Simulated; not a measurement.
# AlSi (doublet): wave-function methods side by side, cc-pVTZ

Aim: climb from Hartree-Fock through coupled cluster and multireference methods for AlSi (doublet) at one geometry and basis, and see what each rung misses.

The runs use an electronic-structure code, Gaussian basis; cc-pVTZ, core rule «outside noble gas», up to 10 orbitals frozen.

Plan: UHF; CCSD(T) on ROHF; CCSD(T) on UHF; BCCD(T) on ROHF; CISD as a restricted active space (open shells left free, so some higher excitations enter); CCSDT(Q) on ROHF; CCSDT(Q) on UHF; CASSCF and MRCISD+Q, 7 electrons in 8 orbitals; CASSCF and NEVPT2, 7 electrons in 8 orbitals.

15 further runs of the same task are left out: 2 for a known fault of the program, 5 that didn't finish, 8 set aside as unsound or not needed. Runs told in other sessions of the task aren't counted.

## (1) The geometry

The geometry is a PBE0/def2-TZVP stationary point (not a proven minimum).

2 atoms, charge 0, spin multiplicity 2.

Atoms are counted from 1 here; the program's logs count them from 0.

Bond lengths: Si1–Al2 2.398 Å.

Coordinates:

```xyz
2
charge 0, multiplicity 2
Si    0.0000    0.0000    0.0000
Al    0.0000    0.0000    2.3977
```

In the tables R marks a restricted open-shell determinant and U an unrestricted one; 'valence' is the active space of 7 electrons in 8 orbitals; energies count from the table's Hartree-Fock row.

## (2) UHF

Input file in.yaml:

```yaml
crystal:
  periodic: [false, false, false]
  atoms:
    - {symbol: Si, position_ang: [0.000000, 0.000000, 0.000000]}
    - {symbol: Al, position_ang: [0.000000, 0.000000, 2.397686]}
basis:
  gaussian: {orbitals: cc-pVTZ}
magnetization: {spin_polarized: true, initial_magnetization: 1}
hamiltonian: {xc: hf}
output: {orbitals: {seedname: orbitals}}
```

Launch:

```bash
$ dft run in.yaml --threads 1 --pin off --events-out ev --progress --plain --max-ram 2393MiB
```

What it wrote:

```text
Functional definition: HF
  name "HF"
  cite "Fock, Z. Phys. 61, 126 (1930) doi:10.1007/BF01340294"
  parent pbe
  exchange = exact_x
  correlation = 0
697 factors; their error is unknown
mean field evaluation 1: about -14440.9090 eV, gradient 6.3e0 eV
mean field evaluation 2: about -14441.2897 eV, gradient 4.1e0 eV
mean field evaluation 4: about -14441.4983 eV, gradient 4.9e-1 eV
mean field evaluation 8: about -14441.4992 eV, gradient 3.1e-1 eV
mean field evaluation 16: about -14442.3910 eV, gradient 1.9e-1 eV
mean field evaluation 32: about -14443.4978 eV, gradient 1.5e-2 eV
mean field evaluation 64: about -14441.8352 eV, gradient 2.6e0 eV
mean field evaluation 96: about -14441.5123 eV, gradient 3.1e0 eV
mean field evaluation 128: about -14441.2060 eV, gradient 5.5e0 eV
mean field evaluation 160: about -14441.8871 eV, gradient 3.9e0 eV
mean field evaluation 192: about -14443.4548 eV, gradient 1.7e-1 eV
mean field evaluation 224: about -14443.4521 eV, gradient 1.6e-1 eV
mean field evaluation 256: about -14442.4539 eV, gradient 1.9e-1 eV
mean field evaluation 288: about -14439.1732 eV, gradient 8.1e0 eV
mean field evaluation 320: about -14442.3774 eV, gradient 7.5e-1 eV
mean field evaluation 352: about -14441.8815 eV, gradient 2.2e0 eV
mean field evaluation 384: about -14443.3372 eV, gradient 8.9e-1 eV
mean field evaluation 416: about -14443.1867 eV, gradient 1.2e0 eV
mean field evaluation 448: about -14441.4992 eV, gradient 3.1e-1 eV
mean field evaluation 480: about -14438.9294 eV, gradient 5.3e0 eV
mean field -14443.49796394 eV, -530.7887600202 hartree, gradient 7.6e-6 eV, S^2 1.918789; 8 other end points of the search recorded, 0 dependent functions left out
reference -14443.49796394 eV, -530.7887600202 hartree; 14, 13 occupied and 54, 55 virtual orbitals, 697 factors
Total energy: -14443.49796394 eV, -530.7887600202 hartree
```

It took 8 s on 1 thread of AMD EPYC 7B13, shared host.

From the report: ⟨S²⟩ of the determinant 1.919 (pure doublet: 0.75). The determinant of HF (⟨S²⟩ 1.92) is far from a pure spin state, so its energy mixes those of several spin states; that is harmless only where they are near-degenerate.

## (3) CCSD(T) on ROHF

Input file in.yaml:

```yaml
crystal:
  periodic: [false, false, false]
  atoms:
    - {symbol: Si, position_ang: [0.000000, 0.000000, 0.000000]}
    - {symbol: Al, position_ang: [0.000000, 0.000000, 2.397686]}
basis:
  gaussian: {orbitals: cc-pVTZ}
magnetization: {spin_polarized: false, initial_magnetization: 1}
correlation: {method: ccsd_t, electrons: outside_noble_gas}
output: {forces: true}
```

Launched as before.

What it wrote, cut to the lines that bear on the results:

```text
Functional definition: HF
  name "HF"
  cite "Fock, Z. Phys. 61, 126 (1930) doi:10.1007/BF01340294"
  parent pbe
[...]
429 factors; integrals over basis functions are off by at most 9.9e-4 eV
[...]
mean field -14442.35432744 eV, -530.7467321542 hartree, gradient 9.6e-7 eV, S^2 0.750000; 17 other end points of the search recorded, 0 dependent functions left out
[...]
determinant -14442.35432744 eV, -530.7467321542 hartree, with singles and doubles -14446.81997558 eV, -530.9108416962 hartree
determinant -14442.05140328 eV, -530.7355998963 hartree, with singles and doubles -14446.79172634 eV, -530.9098035559 hartree
determinant -14441.68943200 eV, -530.7222976974 hartree, with singles and doubles -14446.72185953 eV, -530.9072359978 hartree
determinant -14439.26024691 eV, -530.6330267918 hartree, with singles and doubles -14444.04857818 eV, -530.8089947203 hartree
[...]
determinant -14441.68943200 eV, -530.7222976974 hartree, with singles and doubles -14446.64001910 eV, -530.9042284176 hartree
[...]
unrestricted determinant -14443.49840730 eV, -530.7887763135 hartree, S^2 1.9188
10 core orbitals not correlated: weight in the atoms' cores, before any rotation towards them, 1.000 or more for the frozen orbitals, at most 0.000 for the correlated occupied ones
reference -14441.68943200 eV, -530.7222976974 hartree; 4, 3 occupied and 54, 55 virtual orbitals, 429 factors
second order -4.18491907 eV of doubles, -0.05491794 eV of singles
cycle   1  -4.95058741 eV  change   -3.1e-7 eV  update   4.8e-6
[...]
cycle   5  -4.95058780 eV  change    2.7e-7 eV  update   4.6e-7
perturbative correction -0.41937760 eV, -0.0154118424 hartree
[...]
Total energy: -14447.05939739 eV, -530.9196402856 hartree
Atom 0 at     0.000000     0.000000     0.000000 Å, force     0.000000     0.000000     0.749939 eV/Å
Atom 1 at     0.000000     0.000000     2.397686 Å, force     0.000000    -0.000000    -0.749939 eV/Å
Dipole moment:    -0.000000    -0.000000     0.354431 e Å
```

Wall time 26 s (1 thread of AMD EPYC 7B13, shared host); peak memory 0.26 GiB.

From the report: correlation -5.3700 eV; T1 0.048; largest double amplitude 0.16.

## (4) CCSD(T) on UHF

Edit in.yaml of step 3 so:

```diff
@@ -7,3 +7,3 @@
   gaussian: {orbitals: cc-pVTZ}
-magnetization: {spin_polarized: false, initial_magnetization: 1}
+magnetization: {spin_polarized: true, initial_magnetization: 1}
 correlation: {method: ccsd_t, electrons: outside_noble_gas}
```

Launched as before.

What it wrote, cut to the lines that bear on the results:

```text
Functional definition: HF
  name "HF"
  cite "Fock, Z. Phys. 61, 126 (1930) doi:10.1007/BF01340294"
  parent pbe
[...]
429 factors; integrals over basis functions are off by at most 9.9e-4 eV
[...]
mean field -14443.49840730 eV, -530.7887763135 hartree, gradient 1.2e-7 eV, S^2 1.918792; 32 other end points of the search recorded, 0 dependent functions left out
determinant -14443.49840730 eV, -530.7887763135 hartree, with singles and doubles -14447.34856794 eV, -530.9302671073 hartree
determinant -14443.49416756 eV, -530.7886205060 hartree, with singles and doubles -14447.38041384 eV, -530.9314374224 hartree
determinant -14443.30576341 eV, -530.7816967812 hartree, with singles and doubles -14447.33387929 eV, -530.9297273092 hartree
determinant -14442.51404728 eV, -530.7526017500 hartree, with singles and doubles -14446.80605074 eV, -530.9103299678 hartree
[...]
10 core orbitals not correlated: weight in the atoms' cores, before any rotation towards them, 1.000 or more for the frozen orbitals, at most 0.000 for the correlated occupied ones
reference -14443.49416756 eV, -530.7886205060 hartree; 4, 3 occupied and 54, 55 virtual orbitals, 429 factors
second order -2.95491464 eV of doubles, -0.00000000 eV of singles
cycle   1  -3.82969936 eV  change   -4.4e-7 eV  update   6.9e-6
[...]
cycle   6  -3.82969922 eV  change    1.4e-7 eV  update   8.6e-7
perturbative correction -0.24508262 eV, -0.0090066203 hartree
WARN: the results are in doubt because among natural orbitals full CI differs from the method by +0.436 eV
[...]
Total energy: -14447.56894941 eV, -530.9383659767 hartree
Atom 0 at     0.000000     0.000000     0.000000 Å, force     0.000000     0.000000    -0.220582 eV/Å
Atom 1 at     0.000000     0.000000     2.397686 Å, force    -0.000000    -0.000000     0.220582 eV/Å
Dipole moment:     0.000000     0.000000     0.286255 e Å
In doubt: among natural orbitals full CI differs from the method by +0.436 eV
```

Wall time 48 s (1 thread of AMD EPYC 7B13, shared host); peak memory 0.27 GiB.

From the report: ⟨S²⟩ of the determinant 1.862 (pure doublet: 0.75); correlation -4.0748 eV; T1 0.032; largest double amplitude 0.07. The determinant of CCSD(T) (⟨S²⟩ 1.86) is far from a pure spin state, so its energy mixes those of several spin states; high orders of coupled cluster remove much of that, low ones don't. Mind the lines of doubt at the end of the log.

## (5) BCCD(T) on ROHF

Input file in.yaml:

```yaml
crystal:
  periodic: [false, false, false]
  atoms:
    - {symbol: Si, position_ang: [0.000000, 0.000000, 0.000000]}
    - {symbol: Al, position_ang: [0.000000, 0.000000, 2.397686]}
basis:
  gaussian: {orbitals: cc-pVTZ}
magnetization: {spin_polarized: false, initial_magnetization: 1}
correlation: {method: bccd_t, electrons: outside_noble_gas}
```

Same command.

What it wrote, cut to the lines that bear on the results:

```text
Functional definition: HF
  name "HF"
  cite "Fock, Z. Phys. 61, 126 (1930) doi:10.1007/BF01340294"
  parent pbe
[...]
429 factors; integrals over basis functions are off by at most 9.9e-4 eV
[...]
mean field -14442.35432744 eV, -530.7467321542 hartree, gradient 9.6e-7 eV, S^2 0.750000; 17 other end points of the search recorded, 0 dependent functions left out
[...]
determinant -14442.35432744 eV, -530.7467321542 hartree, with singles and doubles -14446.81997558 eV, -530.9108416962 hartree
determinant -14442.05140328 eV, -530.7355998963 hartree, with singles and doubles -14446.79172634 eV, -530.9098035559 hartree
determinant -14441.68943200 eV, -530.7222976974 hartree, with singles and doubles -14446.72185953 eV, -530.9072359978 hartree
determinant -14439.26024691 eV, -530.6330267918 hartree, with singles and doubles -14444.04857818 eV, -530.8089947203 hartree
determinant -14442.35432744 eV, -530.7467321542 hartree, with singles and doubles -14446.74130187 eV, -530.9079504909 hartree
determinant -14442.05140328 eV, -530.7355998963 hartree, with singles and doubles -14446.70914465 eV, -530.9067687347 hartree
determinant -14441.68943200 eV, -530.7222976974 hartree, with singles and doubles -14446.64001910 eV, -530.9042284176 hartree
[...]
unrestricted determinant -14443.49840730 eV, -530.7887763135 hartree, S^2 1.9188
10 core orbitals not correlated: weight in the atoms' cores, before any rotation towards them, 1.000 or more for the frozen orbitals, at most 0.000 for the correlated occupied ones
reference -14441.68943200 eV, -530.7222976974 hartree; 4, 3 occupied and 54, 55 virtual orbitals, 429 factors
second order -4.18491907 eV of doubles, -0.05491794 eV of singles
cycle   1  -4.91210742 eV  change    3.8e-2 eV  update   2.0e-2
[...]
cycle  15  -4.91913112 eV  change   -3.6e-6 eV  update   4.4e-6
perturbative correction -0.44233868 eV, -0.0162556468 hartree
Total energy: -14447.05090180 eV, -530.9193280784 hartree
```

Wall time 21 s (1 thread of AMD EPYC 7B13, shared host).

From the report: correlation -5.3615 eV; largest double amplitude 0.16.

## (6) CISD as a restricted active space (open shells left free, so some higher excitations enter)

Edit in.yaml of step 5 so:

```diff
@@ -8,2 +8,2 @@
 magnetization: {spin_polarized: false, initial_magnetization: 1}
-correlation: {method: bccd_t, electrons: outside_noble_gas}
+correlation: {active_space: {ras: {orbitals: [3, 1, 54], electrons: 7, max_holes: 2, max_particles: 2}, fixed_orbitals: true}}
```

Launched as before.

What it wrote, cut to the lines that bear on the results:

```text
Functional definition: HF
  name "HF"
  cite "Fock, Z. Phys. 61, 126 (1930) doi:10.1007/BF01340294"
  parent pbe
[...]
429 factors; integrals over basis functions are off by at most 9.9e-4 eV
[...]
mean field -14442.35432744 eV, -530.7467321542 hartree, gradient 9.6e-7 eV, S^2 0.750000; 16 other end points of the search recorded, 0 dependent functions left out
reference -14442.35432744 eV, -530.7467321542 hartree; 14, 13 occupied and 54, 55 virtual orbitals, 429 factors
state -14446.38996109 eV, -530.8950389554 hartree
Total energy: -14446.38996109 eV, -530.8950389554 hartree
```

Wall time 4.7 s (1 thread of AMD EPYC 7B13, shared host).

From the report: 19,586 determinants.

[end of part 1 of 2]
